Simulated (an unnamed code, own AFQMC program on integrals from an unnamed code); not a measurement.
**CH₂N (doublet): AFQMC on the coupled-cluster ladder at distance N1–C2 = 1.237 Å, cc-pVDZ**

Aim: compute CH₂N (doublet) with auxiliary-field quantum Monte Carlo on the same integrals as coupled cluster, and set the energies side by side.

Computed with the unnamed code, Gaussian basis, and an in-house AFQMC program on its integrals; all values are calculated. Level: cc-pVDZ, frozen cores.

The runs, in order: PBE (unrestricted); r2SCAN (unrestricted); PBE0 (unrestricted); B3LYP (unrestricted); wB97M-V (unrestricted); B2PLYP (unrestricted); CCSD(T) on ROHF; CCSDT(Q) on ROHF; Phaseless AFQMC, CISD trial on ROHF; Phaseless AFQMC, single-determinant trial on ROHF; Free-projection AFQMC, CISD trial on ROHF; CCSD(T) on UHF; CCSDT(Q) on UHF; Phaseless AFQMC, CISD trial on UHF; Phaseless AFQMC, single-determinant trial on UHF; Free-projection AFQMC, CISD trial on UHF.

1 further run of the same task is left out (it didn't finish).

### 1 The geometry

The geometry derives from a PBE0/def2-TZVP stationary point (not a proven minimum). One bond is set to the value named and the two fragments are kept rigid.

4 atoms, charge 0, spin multiplicity 2.

Atoms are counted from 1 here; the program's logs count them from 0.

Bond lengths: N1–C2 1.237 Å, C2–H3 1.099 Å, C2–H4 1.099 Å. Angles: N1–C2–H3 121.4°, N1–C2–H4 121.4°, H3–C2–H4 117.1°.

### 2 PBE (unrestricted)

File in.yaml:

```yaml
crystal:
  periodic: [false, false, false]
  atoms:
    - {symbol: N, position_ang: [0.000000, 0.000000, 0.660040]}
    - {symbol: C, position_ang: [0.000000, 0.000000, -0.576764]}
    - {symbol: H, position_ang: [0.000000, -0.937350, -1.149693]}
    - {symbol: H, position_ang: [0.000000, 0.937349, -1.149693]}
basis:
  gaussian: {orbitals: cc-pVDZ}
magnetization: {spin_polarized: true, initial_magnetization: 1}
hamiltonian: {xc: {name: PBE}}
output: {orbitals: {seedname: orbitals}}
```

Launch:

```
> dft run in.yaml --threads 1 --pin off --events-out ev --progress --plain --max-ram 1382MiB
```

The log of the run:

```text
Functional definition: PBE
  name "PBE"
  cite "Perdew, Burke & Ernzerhof, Phys. Rev. Lett. 77, 3865 (1996) doi:10.1103/PhysRevLett.77.3865"
  parent pbe
  parameter kappa = 0.804
  parameter beta = 0.06672455060314922
  exchange = pbe_x(kappa = kappa, mu = beta*pi^2/3)
  correlation = pbe_c(beta = beta)
494 factors; their error is unknown
mean field evaluation 1: about -2551.3799 eV, gradient 2.3e1 eV
mean field evaluation 2: about -2550.1414 eV, gradient 2.8e1 eV
mean field evaluation 4: about -2554.2149 eV, gradient 1.6e0 eV
mean field evaluation 8: about -2554.2108 eV, gradient 2.5e-2 eV
mean field evaluation 16: about -2554.2108 eV, gradient 3.2e-5 eV
mean field -2554.21078287 eV, -93.8655149643 hartree, gradient 3.2e-5 eV, S^2 0.756644; 0 other end points of the search recorded, 0 dependent functions left out
reference -2554.21080047 eV, -93.8655156110 hartree; 8, 7 occupied and 30, 31 virtual orbitals, 494 factors
Total energy: -2554.21080047 eV, -93.8655156110 hartree
```

It took 0.51 s on 1 thread of Intel Xeon Platinum 8488C (Sapphire Rapids), shared host.

From the report: ⟨S²⟩ of the determinant 0.757 (pure doublet: 0.75).

### 3 r2SCAN (unrestricted)

Edit in.yaml of step 2 so:

```diff
@@ -10,3 +10,2 @@
 magnetization: {spin_polarized: true, initial_magnetization: 1}
-hamiltonian: {xc: {name: PBE}}
-output: {orbitals: {seedname: orbitals}}
+hamiltonian: {xc: {name: r2SCAN}}
```

Same command.

The log of the run:

```text
Functional definition: r2SCAN
  name "r2SCAN"
  cite "Furness, Kaplan, Ning, Perdew & Sun, J. Phys. Chem. Lett. 11, 8208 (2020) doi:10.1021/acs.jpclett.0c02405"
  cite "Furness, Kaplan, Ning, Perdew & Sun, J. Phys. Chem. Lett. 11, 9248 (2020) doi:10.1021/acs.jpclett.0c03077"
  parent r2scan
  parameter k0 = 0.174
  parameter k1 = 0.065
  parameter a1 = 4.9479
  exchange = r2scan_x(k0 = k0, k1 = k1, a1 = a1)
  correlation = r2scan_c
494 factors; their error is unknown
mean field evaluation 1: about -2553.7245 eV, gradient 2.1e1 eV
mean field evaluation 2: about -2553.4635 eV, gradient 2.2e1 eV
mean field evaluation 4: about -2556.0179 eV, gradient 1.4e0 eV
mean field evaluation 8: about -2556.0331 eV, gradient 4.5e-2 eV
mean field evaluation 16: about -2556.0155 eV, gradient 3.2e-5 eV
mean field -2556.01552882 eV, -93.9318381545 hartree, gradient 3.6e-5 eV, S^2 0.763517; 0 other end points of the search recorded, 0 dependent functions left out
reference -2556.01553478 eV, -93.9318383737 hartree; 8, 7 occupied and 30, 31 virtual orbitals, 494 factors
Total energy: -2556.01553478 eV, -93.9318383737 hartree
```

It took 0.93 s on 1 thread of Intel Xeon Platinum 8488C (Sapphire Rapids), shared host.

From the report: ⟨S²⟩ of the determinant 0.764 (pure doublet: 0.75).

### 4 PBE0 (unrestricted)

Edit in.yaml of step 3 so:

```diff
@@ -10,2 +10,3 @@
 magnetization: {spin_polarized: true, initial_magnetization: 1}
-hamiltonian: {xc: {name: r2SCAN}}
+hamiltonian: {xc: {name: PBE0}}
+output: {orbitals: {seedname: orbitals}}
```

Same command.

The log of the run:

```text
Functional definition: PBE0
  name "PBE0"
  cite "Adamo & Barone, J. Chem. Phys. 110, 6158 (1999) doi:10.1063/1.478522"
  cite "Perdew, Burke & Ernzerhof, Phys. Rev. Lett. 77, 3865 (1996) doi:10.1103/PhysRevLett.77.3865"
  parent pbe
  parameter a = 0.25
  parameter kappa = 0.804
  parameter beta = 0.06672455060314922
  exchange = (1 - a)*pbe_x(kappa = kappa, mu = beta*pi^2/3) + a*exact_x
  correlation = pbe_c(beta = beta)
353 factors; integrals over basis functions are off by at most 1.1e-3 eV
mean field evaluation 1: about -2552.5990 eV, gradient 1.8e1 eV
mean field evaluation 2: about -2552.7279 eV, gradient 1.8e1 eV
mean field evaluation 4: about -2554.3989 eV, gradient 1.1e0 eV
mean field evaluation 8: about -2554.4080 eV, gradient 4.4e-2 eV
mean field evaluation 16: about -2554.4081 eV, gradient 2.2e-5 eV
mean field -2554.40807014 eV, -93.8727651377 hartree, gradient 2.2e-5 eV, S^2 0.762428; 0 other end points of the search recorded, 0 dependent functions left out
reference -2554.40808415 eV, -93.8727656526 hartree; 8, 7 occupied and 30, 31 virtual orbitals, 353 factors
Total energy: -2554.40808415 eV, -93.8727656526 hartree
```

Run time: 0.48 s. Hardware: 1 thread of Intel Xeon Platinum 8488C (Sapphire Rapids), shared host.

From the report: ⟨S²⟩ of the determinant 0.762 (pure doublet: 0.75).

### 5 B3LYP (unrestricted)

Edit in.yaml of step 4 so:

```diff
@@ -10,3 +10,2 @@
 magnetization: {spin_polarized: true, initial_magnetization: 1}
-hamiltonian: {xc: {name: PBE0}}
-output: {orbitals: {seedname: orbitals}}
+hamiltonian: {xc: {name: B3LYP}}
```

Same command.

The log of the run, shortened:

```text
Functional definition: B3LYP
  name "B3LYP"
  cite "Stephens, Devlin, Chabalowski & Frisch, J. Phys. Chem. 98, 11623 (1994) doi:10.1021/j100096a001"
  cite "Becke, Phys. Rev. A 38, 3098 (1988) doi:10.1103/PhysRevA.38.3098"
  cite "Lee, Yang & Parr, Phys. Rev. B 37, 785 (1988) doi:10.1103/PhysRevB.37.785"
  cite "Vosko, Wilk & Nusair, Can. J. Phys. 58, 1200 (1980) doi:10.1139/p80-159"
[...]
353 factors; integrals over basis functions are off by at most 1.1e-3 eV
[...]
mean field -2557.51361731 eV, -93.9868918910 hartree, gradient 4.4e-5 eV, S^2 0.759839; 0 other end points of the search recorded, 0 dependent functions left out
reference -2557.51375266 eV, -93.9868968650 hartree; 8, 7 occupied and 30, 31 virtual orbitals, 353 factors
Total energy: -2557.51375266 eV, -93.9868968650 hartree
```

Run time: 0.48 s. Hardware: 1 thread of Intel Xeon Platinum 8488C (Sapphire Rapids), shared host.

From the report: ⟨S²⟩ of the determinant 0.760 (pure doublet: 0.75).

### 6 wB97M-V (unrestricted)

Edit in.yaml of step 5 so:

```diff
@@ -10,2 +10,3 @@
 magnetization: {spin_polarized: true, initial_magnetization: 1}
-hamiltonian: {xc: {name: B3LYP}}
+hamiltonian: {xc: {name: wB97M-V}}
+output: {orbitals: {seedname: orbitals}}
```

Launched as before.

The log of the run, shortened:

```text
Functional definition: wB97M-V
  name "wB97M-V"
  cite "Mardirossian & Head-Gordon, J. Chem. Phys. 144, 214110 (2016) doi:10.1063/1.4952647"
  cite "Becke, J. Chem. Phys. 107, 8554 (1997) doi:10.1063/1.475007"
  cite "Vydrov & Van Voorhis, J. Chem. Phys. 133, 244103 (2010) doi:10.1063/1.3521275"
  # Of w^i u^j: cxij and so on, Table III.
[...]
  gx(w, u) = 1 - cx + cx01*u + cx10*w
  gss(w, u) = css00 + css04*u^4 + css10*w + css20*w^2 + css43*w^4*u^3
  gos(w, u) = cos00 + cos10*w + (cos20 + cos21*u)*w^2 + (cos60 + cos61*u)*w^6
[...]
      + integral(e_c_pw_mod_opposite_spin*gos(b97_w_opposite, b97_u_opposite)) + vv10(b, c)
353 factors; integrals over basis functions are off by at most 1.1e-3 eV
109 factors; integrals over basis functions are off by at most 7.3e-6 eV
[...]
mean field -2556.32381985 eV, -93.9431676410 hartree, gradient 2.9e-5 eV, S^2 0.761217; 0 other end points of the search recorded, 0 dependent functions left out
reference -2556.32384161 eV, -93.9431684406 hartree; 8, 7 occupied and 30, 31 virtual orbitals, 353 factors
Total energy: -2556.32384161 eV, -93.9431684406 hartree
```

It took 1.4 s on 1 thread of Intel Xeon Platinum 8488C (Sapphire Rapids), shared host.

From the report: ⟨S²⟩ of the determinant 0.761 (pure doublet: 0.75).

### 7 B2PLYP (unrestricted)

Edit in.yaml of step 6 so:

```diff
@@ -10,3 +10,3 @@
 magnetization: {spin_polarized: true, initial_magnetization: 1}
-hamiltonian: {xc: {name: wB97M-V}}
-output: {orbitals: {seedname: orbitals}}
+hamiltonian: {xc: {name: B2PLYP}}
+correlation: {electrons: outside_noble_gas}
```

Launched as before.

The log of the run, shortened:

```text
Functional definition: B2PLYP
  name "B2PLYP"
  cite "Grimme, J. Chem. Phys. 124, 034108 (2006) doi:10.1063/1.2148954"
  cite "Becke, Phys. Rev. A 38, 3098 (1988) doi:10.1103/PhysRevA.38.3098"
  cite "Lee, Yang & Parr, Phys. Rev. B 37, 785 (1988) doi:10.1103/PhysRevB.37.785"
[...]
353 factors; integrals over basis functions are off by at most 1.1e-3 eV
[...]
mean field -2552.45326490 eV, -93.8009273700 hartree, gradient 1.3e-6 eV, S^2 0.778360; 0 other end points of the search recorded, 0 dependent functions left out
2 core orbitals not correlated: weight in the atoms' cores, before any rotation towards them, 1.000 or more for the frozen orbitals, at most 0.000 for the correlated occupied ones
reference -2552.45335444 eV, -93.8009306605 hartree; 6, 5 occupied and 30, 31 virtual orbitals, 353 factors
second order -8.78468017 eV of doubles, -0.00000000 eV of singles
Total energy: -2554.82521808 eV, -93.8880950419 hartree
```

It took 0.6 s on 1 thread of Intel Xeon Platinum 8488C (Sapphire Rapids), shared host.

From the report: ⟨S²⟩ of the determinant 0.778 (pure doublet: 0.75).

### 8 CCSD(T) on ROHF

Edit in.yaml of step 7 so:

```diff
@@ -9,4 +9,3 @@
   gaussian: {orbitals: cc-pVDZ}
-magnetization: {spin_polarized: true, initial_magnetization: 1}
-hamiltonian: {xc: {name: B2PLYP}}
-correlation: {electrons: outside_noble_gas}
+magnetization: {spin_polarized: false, initial_magnetization: 1}
+correlation: {method: ccsd_t, electrons: outside_noble_gas, hamiltonian_folder: ham}
```

Same command.

The log of the run, shortened:

```text
Functional definition: HF
  name "HF"
  cite "Fock, Z. Phys. 61, 126 (1930) doi:10.1007/BF01340294"
  parent pbe
[...]
353 factors; integrals over basis functions are off by at most 1.1e-3 eV
[...]
mean field -2542.37623760 eV, -93.4306034472 hartree, gradient 2.0e-6 eV, S^2 0.750000; 0 other end points of the search recorded, 0 dependent functions left out
2 core orbitals not correlated: weight in the atoms' cores, before any rotation towards them, 1.000 or more for the frozen orbitals, at most 0.000 for the correlated occupied ones
reference -2542.37623760 eV, -93.4306034472 hartree; 6, 5 occupied and 30, 31 virtual orbitals, 353 factors
second order -7.12834412 eV of doubles, -0.08874282 eV of singles
cycle   1  -7.62513607 eV  change   -4.1e-1 eV  update   7.2e-2
[...]
cycle  11  -7.97111576 eV  change   -2.9e-6 eV  update   9.5e-6
perturbative correction -0.25845568 eV, -0.0094980710 hartree
Total energy: -2550.60580903 eV, -93.7330346193 hartree
```

Wall time 0.57 s (1 thread of Intel Xeon Platinum 8488C (Sapphire Rapids), shared host).

From the report: correlation -8.2296 eV; T1 0.025; largest double amplitude 0.13.

This run also writes the integrals to the folder ham.

### 9 CCSDT(Q) on ROHF

Edit in.yaml of step 8 so:

```diff
@@ -10,2 +10,2 @@
 magnetization: {spin_polarized: false, initial_magnetization: 1}
-correlation: {method: ccsd_t, electrons: outside_noble_gas, hamiltonian_folder: ham}
+correlation: {method: ccsdt_q, electrons: outside_noble_gas}
```

The command is unchanged.

The log of the run, shortened:

```text
Functional definition: HF
  name "HF"
  cite "Fock, Z. Phys. 61, 126 (1930) doi:10.1007/BF01340294"
  parent pbe
[...]
702 factors; integrals over basis functions are off by at most 2.0e-7 eV
[...]
mean field -2542.37626023 eV, -93.4306042791 hartree, gradient 2.0e-6 eV, S^2 0.750000; 0 other end points of the search recorded, 0 dependent functions left out
2 core orbitals not correlated: weight in the atoms' cores, before any rotation towards them, 1.000 or more for the frozen orbitals, at most 0.000 for the correlated occupied ones
reference -2542.37626023 eV, -93.4306042791 hartree; 6, 5 occupied and 30, 31 virtual orbitals, 702 factors
second order -7.12835594 eV of doubles, -0.08874284 eV of singles
cycle   1  -7.62512371 eV  change   -4.1e-1 eV  update   8.2e-2
[...]
cycle  18  -8.25099967 eV  change   -4.3e-7 eV  update   4.5e-7
perturbative correction -0.01962344 eV, -0.0007211482 hartree
Total energy: -2550.64688334 eV, -93.7345440722 hartree
```

Wall time 12 s (1 thread of Intel Xeon Platinum 8488C (Sapphire Rapids), shared host); peak memory 0.32 GiB.

From the report: correlation -8.2706 eV; T1 0.025; largest double amplitude 0.14.

### 10 Phaseless AFQMC, CISD trial on ROHF

It reads the integrals that the CCSD(T) run on this determinant wrote.

Launch:

```
> afqmc ham --method phaseless --trial cisd --walkers 60 --populations 1 --least-time 40 --time-step 0.005 --steps-per-block 50 --equilibration-blocks 28 --max-blocks 300 --target-error 0.0004 --factor-cut 1e-05 --start spin_pure --seed 8046 --release-times 0.24,0.51,0.99,1.62,2.4 --release-step 0.03 --release-every 4 --taylor-order 6
```

The log of the run:

```text
orbitals 36  electrons 6 5  factors 281 of 353
reference energy -93.43060345 Eh
CCSD correlation -0.29293266 Eh in 12 cycles, weight of the determinant in the CISD state 0.8806
energy of the start -93.723536 Eh
 block  time / (1/Eh)  mean weight  energy / Eh
     1     0.250  1.0021  -93.719765
     2     0.500  1.0010  -93.720902
     3     0.750  1.0003  -93.728343
     4     1.000  1.0027  -93.724497
     5     1.250  1.0006  -93.731701
     6     1.500  0.9992  -93.737135
     7     1.750  1.0008  -93.729905
     8     2.000  0.9999  -93.726486
     9     2.250  1.0021  -93.730475
    10     2.500  1.0005  -93.731941
    17     4.250  1.0012  -93.737749
    25     6.250  0.9990  -93.729283
    33     8.250  1.0007  -93.733626
    41    10.250  1.0020  -93.729593
    49    12.250  1.0016  -93.734945
    57    14.250  1.0015  -93.725631
    65    16.250  1.0007  -93.726454
    73    18.250  0.9993  -93.732878
    81    20.250  1.0008  -93.728194
    89    22.250  0.9992  -93.733800
    97    24.250  1.0007  -93.730972
   105    26.250  0.9987  -93.733255
   113    28.250  1.0002  -93.734349
   121    30.250  1.0015  -93.730256
   129    32.250  0.9993  -93.730039
   137    34.250  1.0002  -93.734338
   145    36.250  1.0016  -93.734266
   153    38.250  1.0003  -93.735023
   161    40.250  0.9984  -93.732549
   169    42.250  1.0006  -93.736520
   177    44.250  0.9986  -93.734814
   185    46.250  0.9983  -93.736469
   193    48.250  0.9996  -93.731786
   201    50.250  1.0025  -93.733274
   209    52.250  1.0000  -93.738537
   217    54.250  1.0001  -93.735546
   225    56.250  0.9987  -93.739494
   233    58.250  0.9989  -93.733049
   241    60.250  1.0025  -93.733083
   249    62.250  0.9998  -93.731682
   257    64.250  0.9999  -93.745025
   265    66.250  0.9999  -93.731548
   273    68.250  0.9992  -93.732771
   281    70.250  1.0006  -93.736205
   289    72.250  1.0001  -93.733217
   297    74.250  1.0010  -93.739174
   305    76.250  1.0009  -93.729968
   313    78.250  1.0017  -93.729162
   321    80.250  0.9977  -93.734365
blocks merged  error / Eh  count
     1  0.000299  300
     2  0.000351  150
     4  0.000403  75
     8  0.000428  37
    16  0.000493  18
    32  0.000251  9
released: time / (1/Eh)  energy / Eh  error  mean overlap
  0.24  -93.733932  0.000609  1.0056
  0.51  -93.733681  0.000417  1.0095
  0.99  -93.734219  0.000456  1.0057
  1.62  -93.734398  0.000570  0.9963
  2.40  -93.735583  0.000745  0.9715
energy -93.733099 +/- 0.000493 Eh
```

Hardware: 1 thread of Intel Xeon Platinum 8488C (Sapphire Rapids), shared host.

Energy -2550.6076 ± 0.0134 eV. Caveats: constraint bias not in the error.

### 11 Phaseless AFQMC, single-determinant trial on ROHF

It reads the integrals that the CCSD(T) run on this determinant wrote.

Launch:

```
> afqmc ham --method phaseless --trial hf --walkers 120 --populations 1 --least-time 40 --time-step 0.005 --steps-per-block 20 --equilibration-blocks 112 --max-blocks 600 --target-error 0.0012000000000000001 --factor-cut 1e-05 --start spin_pure --seed 4234 --taylor-order 6
```

The log of the run:

```text
orbitals 36  electrons 6 5  factors 281 of 353
reference energy -93.43060345 Eh
CCSD correlation -0.29293266 Eh in 12 cycles, weight of the determinant in the CISD state 0.8806
energy of the start -93.430606 Eh
 block  time / (1/Eh)  mean weight  energy / Eh
     1     0.100  1.0017  -93.507248
     2     0.200  1.0019  -93.575548
     3     0.300  1.0020  -93.607438
     4     0.400  1.0037  -93.634694
     5     0.500  1.0001  -93.641313
     6     0.600  1.0029  -93.653197
     7     0.700  1.0006  -93.671243
     8     0.800  1.0013  -93.690650
     9     0.900  1.0016  -93.692169
    10     1.000  0.9992  -93.712420
    18     1.800  1.0002  -93.731567
    35     3.500  1.0011  -93.726857
    52     5.200  1.0012  -93.746063
    69     6.900  0.9960  -93.703423
    86     8.600  1.0010  -93.725679
   103    10.300  0.9989  -93.737815
   120    12.000  0.9973  -93.730365
   137    13.700  1.0021  -93.763796
   154    15.400  1.0006  -93.727313
   171    17.100  0.9994  -93.703287
   188    18.800  0.9995  -93.702071
   205    20.500  1.0034  -93.719499
   222    22.200  1.0000  -93.711702
   239    23.900  0.9985  -93.687278
   256    25.600  1.0041  -93.731899
   273    27.300  1.0004  -93.723288
   290    29.000  0.9990  -93.754179
   307    30.700  1.0016  -93.739741
   324    32.400  0.9994  -93.714807
   341    34.100  0.9991  -93.735180
   358    35.800  1.0017  -93.731938
   375    37.500  1.0003  -93.701177
   392    39.200  1.0005  -93.760509
   409    40.900  1.0014  -93.761307
   426    42.600  1.0024  -93.801099
   443    44.300  1.0022  -93.764829
   460    46.000  0.9979  -93.747451
   477    47.700  0.9986  -93.717176
   494    49.400  1.0002  -93.708585
   511    51.100  1.0030  -93.722274
   528    52.800  1.0008  -93.733581
   545    54.500  1.0008  -93.701909
   562    56.200  0.9989  -93.712133
   579    57.900  1.0025  -93.703671
   596    59.600  0.9994  -93.720141
   613    61.300  1.0028  -93.745695
   630    63.000  1.0004  -93.754071
   647    64.700  0.9989  -93.729052
   664    66.400  1.0016  -93.706602
   681    68.100  1.0006  -93.715698
   698    69.800  1.0000  -93.711229
blocks merged  error / Eh  count
     1  0.001019  600
     2  0.001356  300
     4  0.001788  150
     8  0.002205  75
    16  0.002684  37
    32  0.003233  18
    64  0.003674  9
energy -93.730109 +/- 0.003233 Eh
```

Energy -2550.5262 ± 0.0880 eV. Caveats: constraint bias not in the error; error above the target.

### 12 Free-projection AFQMC, CISD trial on ROHF

It reads the integrals that the CCSD(T) run on this determinant wrote.

Launch:

```
> afqmc ham --method free --trial cisd --walkers 60 --time-step 0.03 --max-blocks 80 --target-error 0.0004 --factor-cut 1e-05 --seed 6129 --times 0,0.21,0.42,0.81,1.2,1.8,2.4,3 --taylor-order 8
```

The log of the run:

```text
orbitals 36  electrons 6 5  factors 281 of 353
reference energy -93.43060345 Eh
CCSD correlation -0.29293266 Eh in 12 cycles, weight of the determinant in the CISD state 0.8806
repeat  energy at the last time / Eh  error
    10  -93.733257  0.001890
    20  -93.733422  0.001235
    30  -93.734647  0.001283
    40  -93.735575  0.001093
    50  -93.737502  0.001342
    60  -93.736248  0.001172
    70  -93.735651  0.001057
    80  -93.735747  0.000955
time / (1/Eh)  energy / Eh  error  mean overlap
  0.00  -93.723509  0.000225  1.1347
  0.21  -93.729710  0.000288  1.1274
  0.42  -93.732215  0.000369  1.1285
  0.81  -93.733796  0.000383  1.1261
  1.20  -93.734249  0.000457  1.1287
  1.80  -93.734621  0.000593  1.1379
  2.40  -93.734407  0.000598  1.1501
  3.00  -93.735747  0.000955  1.1266
energy -93.735747 +/- 0.000955 Eh
```

Energy -2550.6796 ± 0.0260 eV. Caveats: remainder of the start not in the error; error above the target.

### 13 CCSD(T) on UHF

Edit in.yaml of step 9 so:

```diff
@@ -9,3 +9,3 @@
   gaussian: {orbitals: cc-pVDZ}
-magnetization: {spin_polarized: false, initial_magnetization: 1}
-correlation: {method: ccsdt_q, electrons: outside_noble_gas}
+magnetization: {spin_polarized: true, initial_magnetization: 1}
+correlation: {method: ccsd_t, electrons: outside_noble_gas, hamiltonian_folder: ham}
```

Launch:

```
> dft run in.yaml --threads 1 --pin off --events-out ev --progress --plain --max-ram 1382MiB
```

The log of the run, shortened:

```text
Functional definition: HF
  name "HF"
  cite "Fock, Z. Phys. 61, 126 (1930) doi:10.1007/BF01340294"
  parent pbe
[...]
353 factors; integrals over basis functions are off by at most 1.1e-3 eV
[...]
mean field -2542.64034646 eV, -93.4403092687 hartree, gradient 2.3e-6 eV, S^2 0.932847; 0 other end points of the search recorded, 0 dependent functions left out
2 core orbitals not correlated: weight in the atoms' cores, before any rotation towards them, 1.000 or more for the frozen orbitals, at most 0.000 for the correlated occupied ones
reference -2542.64034646 eV, -93.4403092687 hartree; 6, 5 occupied and 30, 31 virtual orbitals, 353 factors
second order -6.71286797 eV of doubles, -0.00000000 eV of singles
cycle   1  -7.20814422 eV  change   -5.0e-1 eV  update   8.1e-2
[...]
cycle  11  -7.70806282 eV  change   -9.1e-7 eV  update   1.2e-5
perturbative correction -0.24751009 eV, -0.0090958279 hartree
Total energy: -2550.59591936 eV, -93.7326711806 hartree
```

Wall time 0.57 s (1 thread of Intel Xeon Platinum 8488C (Sapphire Rapids), shared host).

From the report: ⟨S²⟩ of the determinant 0.933 (pure doublet: 0.75); correlation -7.9556 eV; T1 0.043; largest double amplitude 0.13.

This run also writes the integrals to the folder ham.

(Continued in part 2 of 2.)
